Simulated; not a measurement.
For zinc-blende InSb, PBEsol (plane waves, PAW) gives:

```
Property                         Result
-----------------------------  --------
lattice constant a              6.519 Å
bulk modulus B0                42.8 GPa
band gap at the measured cell   0.00 eV
```

### Question
What does r²SCAN+SOC (plane waves, PAW) give for the same quantities?

### Answer

- lattice constant a: 6.556 Å (grows by 0.6 %)
- bulk modulus: 43.2 GPa (increases by 0.9 %)
- band gap at the measured cell: 0.01 eV (hardly moves)

For comparison: lattice constant a 6.468 Å (measured, static lattice: zero-point anharmonic expansion removed; as tabulated in Mejia-Rodriguez and Trickey (2018), arXiv:1807.09216); bulk modulus 46.1 GPa (measured, 0 K value with the zero-point phonon effect removed; as tabulated in Mejia-Rodriguez and Trickey (2018), arXiv:1807.09216); band gap 0.26 eV (measured, zero-point shift of 0.02 eV (the table's estimate, ZP (est)) added back, E0, Γ; as tabulated in arXiv:2302.06325).

Changes are worked out from the printed values.

Unless a cell is named, each level is at its own relaxed cell (PBEsol 34.63, r²SCAN+SOC 35.22 Å³/atom).

Spin–orbit coupling is included only where a level's name says +SOC; with heavier elements it mostly lowers gaps and can invert bands. A gap of zero means that the bands touch or overlap. Density-functional gaps are differences of (generalised) Kohn–Sham levels.

The program's density-functional and Hartree–Fock values are scalar-relativistic unless marked +SOC, with PAW data made under PBE.
